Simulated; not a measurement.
# C3H8O2: one molecule under many settings, part 2 of 2

Gaussian basis; the settings change from run to run. Earlier steps stand in the parts before.

### Step 8. wB97X-V/6-31G

Set apart from the defaults: charge +1, multiplicity 2.

Input file in.yaml:

```yaml
crystal:
  periodic: [false, false, false]
  atoms:
    - {symbol: C, position_ang: [-0.895058, 1.285424, 0.741869]}
    - {symbol: O, position_ang: [0.044288, 1.090727, -0.284345]}
    - {symbol: C, position_ang: [-0.071431, -0.157674, -0.934746]}
    - {symbol: C, position_ang: [0.583447, -1.261921, -0.133023]}
    - {symbol: O, position_ang: [1.929871, -0.958527, 0.136865]}
    - {symbol: H, position_ang: [-0.737621, 2.289044, 1.137218]}
    - {symbol: H, position_ang: [-1.920774, 1.211844, 0.356743]}
    - {symbol: H, position_ang: [-0.779696, 0.565249, 1.561212]}
    - {symbol: H, position_ang: [0.448417, -0.045530, -1.889605]}
    - {symbol: H, position_ang: [-1.125897, -0.396226, -1.135142]}
    - {symbol: H, position_ang: [0.026911, -1.442597, 0.798629]}
    - {symbol: H, position_ang: [0.561610, -2.191370, -0.708612]}
    - {symbol: H, position_ang: [1.956435, -0.023240, 0.367640]}
basis:
  gaussian: {orbitals: 6-31G}
total_charge: 1
magnetization: {spin_polarized: true, initial_magnetization: 1}
hamiltonian: {xc: {name: wB97X-V}}
output: {forces: true}
```

On the command line:

```
$ dft run in.yaml --threads 4 --pin off --events-out ev --progress --plain --max-ram 10444MiB
```

What it wrote:

```text
Functional definition: wB97X-V
  name "wB97X-V"
  cite "Mardirossian & Head-Gordon, Phys. Chem. Chem. Phys. 16, 9904 (2014) doi:10.1039/C3CP54374A"
  cite "Becke, J. Chem. Phys. 107, 8554 (1997) doi:10.1063/1.475007"
  cite "Vydrov & Van Voorhis, J. Chem. Phys. 133, 244103 (2010) doi:10.1063/1.3521275"
  parameter omega = 0.3/bohr
  parameter cx = 0.167
  parameter cx1 = 0.603
  parameter cx2 = 1.194
  parameter css0 = 0.556
  parameter css1 = -0.257
  parameter cos0 = 1.219
  parameter cos1 = -1.850
  parameter b = 6.0
  parameter c = 0.01
  exchange = spin_sum(e_x_unif_sr(omega)*poly(b97_u_x, 1 - cx, cx1, cx2)) + cx*exact_x_sr(omega) + exact_x_lr(omega)
  correlation = spin_sum(e_c_pw_same_spin*poly(b97_u_same, css0, css1))
      + integral(e_c_pw_opposite_spin*poly(b97_u_opposite, cos0, cos1)) + vv10(b, c)
787 factors; integrals over basis functions are off by at most 2.6e-4 eV
299 factors; integrals over basis functions are off by at most 3.9e-6 eV
mean field evaluation 1: about -7314.1942 eV, gradient 3.8e1 eV
mean field evaluation 2: about -7314.5401 eV, gradient 3.9e1 eV
mean field evaluation 4: about -7319.8770 eV, gradient 2.9e0 eV
mean field evaluation 8: about -7320.1264 eV, gradient 1.4e-1 eV
mean field evaluation 16: about -7320.1277 eV, gradient 6.1e-3 eV
mean field evaluation 32: about -7320.0526 eV, gradient 4.1e0 eV
mean field -7320.12768230 eV, -269.0097305638 hartree, gradient 4.8e-5 eV, S^2 0.755803; 2 other end points of the search recorded, 0 dependent functions left out
the calculation of the forces begins
reference -7320.12768114 eV, -269.0097305213 hartree; 21, 20 occupied and 40, 41 virtual orbitals, 787 factors
Total energy: -7320.12768114 eV, -269.0097305213 hartree
Atom 0 at    -0.895058     1.285424     0.741869 Å, force    -1.448945     1.540440     1.160631 eV/Å
Atom 1 at     0.044288     1.090727    -0.284345 Å, force     0.844675    -0.982521    -0.321377 eV/Å
Atom 2 at    -0.071431    -0.157674    -0.934746 Å, force    -0.871406     1.431545    -2.066738 eV/Å
Atom 3 at     0.583447    -1.261921    -0.133023 Å, force     0.854860    -2.188133     0.494500 eV/Å
Atom 4 at     1.929871    -0.958527     0.136865 Å, force    -0.562803    -0.470137    -0.574538 eV/Å
Atom 5 at    -0.737621     2.289044     1.137218 Å, force     0.036199    -0.027204     0.018579 eV/Å
Atom 6 at    -1.920774     1.211844     0.356743 Å, force     0.038867    -0.108637    -0.021223 eV/Å
Atom 7 at    -0.779696     0.565249     1.561212 Å, force     0.196429    -0.349880     0.026237 eV/Å
Atom 8 at     0.448417    -0.045530    -1.889605 Å, force     0.176267    -0.074656     0.031153 eV/Å
Atom 9 at    -1.125897    -0.396226    -1.135142 Å, force     0.069703    -0.231393     0.278648 eV/Å
Atom 10 at     0.026911    -1.442597     0.798629 Å, force    -0.241326     0.401240     0.216455 eV/Å
Atom 11 at     0.561610    -2.191370    -0.708612 Å, force     0.041232     0.002511     0.082141 eV/Å
Atom 12 at     1.956435    -0.023240     0.367640 Å, force     0.866249     1.056825     0.675531 eV/Å
Dipole moment:    -0.594560    -0.010864     0.105029 e Å
```

It took 3.1 s on 4 threads of AMD EPYC 9R45, shared host.

Largest force 2.661 eV/Å, ⟨S²⟩ 0.756.

### Step 9. BHLYP/cc-pVDZ

Options: charge +1, multiplicity 2, restricted open-shell orbitals, high accuracy.

in.yaml, as its differences from that of step 8:

```diff
@@ -17,6 +17,7 @@
 basis:
-  gaussian: {orbitals: 6-31G}
+  gaussian: {orbitals: cc-pVDZ}
 total_charge: 1
-magnetization: {spin_polarized: true, initial_magnetization: 1}
-hamiltonian: {xc: {name: wB97X-V}}
+magnetization: {spin_polarized: false, initial_magnetization: 1}
+hamiltonian: {xc: {name: BHLYP}}
+accuracy: high
 output: {forces: true}
```

Launched as before.

What it wrote:

```text
Functional definition: BHLYP
  name "BHLYP"
  cite "Becke, J. Chem. Phys. 98, 1372 (1993) doi:10.1063/1.464304"
  cite "Becke, Phys. Rev. A 38, 3098 (1988) doi:10.1103/PhysRevA.38.3098"
  cite "Lee, Yang & Parr, Phys. Rev. B 37, 785 (1988) doi:10.1103/PhysRevB.37.785"
  parameter a = 0.5
  exchange = (1 - a)*b88_x + a*exact_x
  correlation = lyp_c
2710 factors; integrals over basis functions are off by at most 3.5e-9 eV
mean field evaluation 1: about -7314.4805 eV, gradient 5.5e1 eV
mean field evaluation 2: about -7314.6097 eV, gradient 5.4e1 eV
mean field evaluation 4: about -7319.4797 eV, gradient 2.8e1 eV
mean field evaluation 8: about -7321.0918 eV, gradient 1.1e0 eV
mean field evaluation 16: about -7321.1172 eV, gradient 3.9e-1 eV
mean field evaluation 32: about -7321.1179 eV, gradient 1.5e-4 eV
mean field -7321.11790183 eV, -269.0461204604 hartree, gradient 4.4e-8 eV, S^2 0.750000; 2 other end points of the search recorded, 0 dependent functions left out
the calculation of the forces begins
reference -7321.11792888 eV, -269.0461214545 hartree; 21, 20 occupied and 89, 90 virtual orbitals, 2710 factors
Total energy: -7321.11792888 eV, -269.0461214545 hartree
Atom 0 at    -0.895058     1.285424     0.741869 Å, force    -0.553589     1.446834     0.219353 eV/Å
Atom 1 at     0.044288     1.090727    -0.284345 Å, force    -0.488008    -1.770984     0.172759 eV/Å
Atom 2 at    -0.071431    -0.157674    -0.934746 Å, force    -0.701279     1.794107    -1.489083 eV/Å
Atom 3 at     0.583447    -1.261921    -0.133023 Å, force     2.251483    -1.145065     1.200088 eV/Å
Atom 4 at     1.929871    -0.958527     0.136865 Å, force    -1.529558     0.123014    -0.615760 eV/Å
Atom 5 at    -0.737621     2.289044     1.137218 Å, force     0.101250    -0.056409    -0.034936 eV/Å
Atom 6 at    -1.920774     1.211844     0.356743 Å, force     0.128603    -0.198161    -0.108120 eV/Å
Atom 7 at    -0.779696     0.565249     1.561212 Å, force     0.266516    -0.391912    -0.148006 eV/Å
Atom 8 at     0.448417    -0.045530    -1.889605 Å, force     0.198898     0.008399     0.160137 eV/Å
Atom 9 at    -1.125897    -0.396226    -1.135142 Å, force     0.111523    -0.061318     0.384418 eV/Å
Atom 10 at     0.026911    -1.442597     0.798629 Å, force    -0.224815     0.374649     0.019670 eV/Å
Atom 11 at     0.561610    -2.191370    -0.708612 Å, force    -0.067200     0.144123    -0.083997 eV/Å
Atom 12 at     1.956435    -0.023240     0.367640 Å, force     0.506175    -0.267276     0.323478 eV/Å
Dipole moment:    -0.707678     0.219000     0.071112 e Å
```

Run time: 3.7 s. Hardware: 4 threads of AMD EPYC 9R45, shared host; peak memory 0.6 GiB.

Largest force 2.797 eV/Å.

### Step 10. B3LYP/aug-cc-pVTZ

This run has multiplicity 3, atoms shaken by 0.08 Å.

Input file in.yaml:

```yaml
crystal:
  periodic: [false, false, false]
  atoms:
    - {symbol: C, position_ang: [-0.842682, 1.417961, 0.735417]}
    - {symbol: O, position_ang: [-0.124210, 1.068772, -0.183048]}
    - {symbol: C, position_ang: [0.001631, -0.095387, -0.953510]}
    - {symbol: C, position_ang: [0.683945, -1.134489, -0.217465]}
    - {symbol: O, position_ang: [1.977984, -1.164529, -0.058588]}
    - {symbol: H, position_ang: [-0.737502, 2.296613, 1.218124]}
    - {symbol: H, position_ang: [-1.851675, 1.231903, 0.279014]}
    - {symbol: H, position_ang: [-0.762360, 0.568939, 1.524878]}
    - {symbol: H, position_ang: [0.491352, 0.000894, -1.800073]}
    - {symbol: H, position_ang: [-1.076972, -0.469978, -1.184373]}
    - {symbol: H, position_ang: [0.052148, -1.392032, 0.735366]}
    - {symbol: H, position_ang: [0.621460, -2.137475, -0.602012]}
    - {symbol: H, position_ang: [1.908572, -0.041342, 0.401765]}
basis:
  gaussian: {orbitals: aug-cc-pVTZ}
magnetization: {spin_polarized: true, initial_magnetization: 2}
hamiltonian: {xc: {name: B3LYP}}
output: {forces: true}
```

Same command.

What it wrote:

```text
Functional definition: B3LYP
  name "B3LYP"
  cite "Stephens, Devlin, Chabalowski & Frisch, J. Phys. Chem. 98, 11623 (1994) doi:10.1021/j100096a001"
  cite "Becke, Phys. Rev. A 38, 3098 (1988) doi:10.1103/PhysRevA.38.3098"
  cite "Lee, Yang & Parr, Phys. Rev. B 37, 785 (1988) doi:10.1103/PhysRevB.37.785"
  cite "Vosko, Wilk & Nusair, Can. J. Phys. 58, 1200 (1980) doi:10.1139/p80-159"
  parameter a0 = 0.2
  parameter ax = 0.72
  parameter ac = 0.81
  exchange = (1 - a0 - ax)*slater_x + ax*b88_x + a0*exact_x
  correlation = (1 - ac)*vwn_rpa_c + ac*lyp_c
1541 factors; their error is unknown
mean field evaluation 1: about -7315.5190 eV, gradient 5.3e1 eV
mean field evaluation 2: about -7295.7238 eV, gradient 8.6e1 eV
mean field evaluation 4: about -7328.8210 eV, gradient 6.6e0 eV
mean field evaluation 8: about -7329.0271 eV, gradient 1.6e0 eV
mean field evaluation 16: about -7329.0117 eV, gradient 4.4e-3 eV
mean field evaluation 32: about -7328.7207 eV, gradient 1.3e0 eV
mean field -7329.01166464 eV, -269.3362108930 hartree, gradient 4.0e-5 eV, S^2 2.006950; 3 other end points of the search recorded, 0 dependent functions left out
the calculation of the forces begins
reference -7329.01199168 eV, -269.3362229116 hartree; 22, 20 occupied and 392, 394 virtual orbitals, 1541 factors
Total energy: -7329.01199168 eV, -269.3362229116 hartree
Atom 0 at    -0.842682     1.417961     0.735417 Å, force    -7.491767    -4.771480     4.572426 eV/Å
Atom 1 at    -0.124210     1.068772    -0.183048 Å, force     8.731200     0.371862    -9.136551 eV/Å
Atom 2 at     0.001631    -0.095387    -0.953510 Å, force    -5.817345     0.577801     3.890974 eV/Å
Atom 3 at     0.683945    -1.134489    -0.217465 Å, force    -2.276210    -5.901011     1.880526 eV/Å
Atom 4 at     1.977984    -1.164529    -0.058588 Å, force     2.602936     1.222288     0.921855 eV/Å
Atom 5 at    -0.737502     2.296613     1.218124 Å, force     0.851238     3.172637     0.956515 eV/Å
Atom 6 at    -1.851675     1.231903     0.279014 Å, force    -0.852858     0.802771     1.443072 eV/Å
Atom 7 at    -0.762360     0.568939     1.524878 Å, force    -0.430722     0.802338     0.205707 eV/Å
Atom 8 at     0.491352     0.000894    -1.800073 Å, force     2.230012     1.644782    -4.016120 eV/Å
Atom 9 at    -1.076972    -0.469978    -1.184373 Å, force     1.477697     0.334366     0.272822 eV/Å
Atom 10 at     0.052148    -1.392032     0.735366 Å, force     0.962452     1.021815    -0.479227 eV/Å
Atom 11 at     0.621460    -2.137475    -0.602012 Å, force    -1.590673    -0.759107    -1.456922 eV/Å
Atom 12 at     1.908572    -0.041342     0.401765 Å, force     1.604040     1.480936     0.944922 eV/Å
Dipole moment:    -0.960949    -0.147033    -0.345031 e Å
```

It took 11 s on 4 threads of AMD EPYC 9R45, shared host; peak memory 2.2 GiB.

Largest force 12.643 eV/Å, dipole 4.95 D, ⟨S²⟩ 2.007.

### Step 11. All runs side by side

| level | charge | multiplicity | geometry | functions | energy (eV) | time |
| --- | --- | --- | --- | --- | --- | --- |
| SPW92/pcseg-2 | 0 | 1 | relaxed | 262 | -7278.049 | 0.65 s |
| wB97M-V/def2-TZVPD | 0 | 1 | relaxed | 263 | -7334.832 | 3 s |
| PBEsol/def2-SVP | 0 | 3 | relaxed | 110 | -7286.372 | 1.4 s |
| B97M-V/def2-SVP | 1 | 2 | relaxed | 110 | -7318.381 | 4.3 s |
| wB97X/pcseg-2 | 0 | 3 | relaxed | 262 | -7328.620 | 13 s |
| RPA/cc-pVTZ | 0 | 1 | relaxed | 262 | -7326.968 | 0.6 s |
| wB97X-V/6-31G | 1 | 2 | relaxed | 61 | -7320.128 | 3.1 s |
| BHLYP/cc-pVDZ | 1 | 2 | relaxed | 110 | -7321.118 | 3.7 s |
| B3LYP/aug-cc-pVTZ | 0 | 3 | shaken | 414 | -7329.012 | 11 s |

### Step 12. What came out

What follows sums up all 2 parts.

| quantity | value |
| --- | --- |
| runs | 9 |
| quickest | RPA/cc-pVTZ, 0.6 s |
| slowest | wB97X/pcseg-2, 13 s |
| spread of total energies, same state and geometry | 56.8 eV |
| dipole, same state and geometry | 2.31 to 2.34 D |

What this shows: Run time spans a factor of 22, from RPA/cc-pVTZ to wB97X/pcseg-2. The jobs differ in tasks and options as well as level. Total energies at one charge and spin differ by 57 eV between levels, so only differences within one level mean anything. At the PBE0-D4/def2-TZVP geometry and in the same state, the sound runs without point charges leave forces up to 0.65 eV/Å (SPW92/pcseg-2).
